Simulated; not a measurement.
## Rock-salt ScN

Level of theory: r²SCAN (plane waves, PAW).

Numerical settings: plane-wave cutoff 560 eV, 14×14×14 k mesh, Fermi–Dirac smearing 0.01 eV, scalar-relativistic PAW data made under PBE.

Cell: relaxed at this level.

```
Item                                                      Value
-------------------------------------------  ------------------
volume per atom                                   11.38 Å³/atom
bulk modulus B0                                         213 GPa
equilibrium lattice constant a                          4.498 Å
band gap                                     0.33 eV (indirect)
smallest direct gap on the k points sampled             1.29 eV
Γ–Γ gap                                                 2.82 eV
pressure derivative B′ of the bulk modulus                  4.1
```

Measured, for comparison: band gap 0.9 ± 0.1 eV (temperature not stated, not corrected to a static lattice, indirect Γ-X, our sources range from 0.90 to 1.30; as tabulated in Qteish et al. (2006), arXiv:cond-mat/0611435); equilibrium volume per atom 11.40 Å³/atom (room temperature, not corrected to a static lattice; as tabulated in Ekuma et al. (2012), arXiv:1206.4277); lattice constant a 4.501 Å (room temperature, not corrected to a static lattice, our sources range from 4.500 to 4.520; as tabulated in Ekuma et al. (2012), arXiv:1206.4277). Computed (rounded) less measured: band gap not scored (sources differ), equilibrium volume per atom -0.2 %, lattice constant a -0.1 % (0.0 % to -0.5 % over the range).

Static lattice: no zero-point or thermal effects.
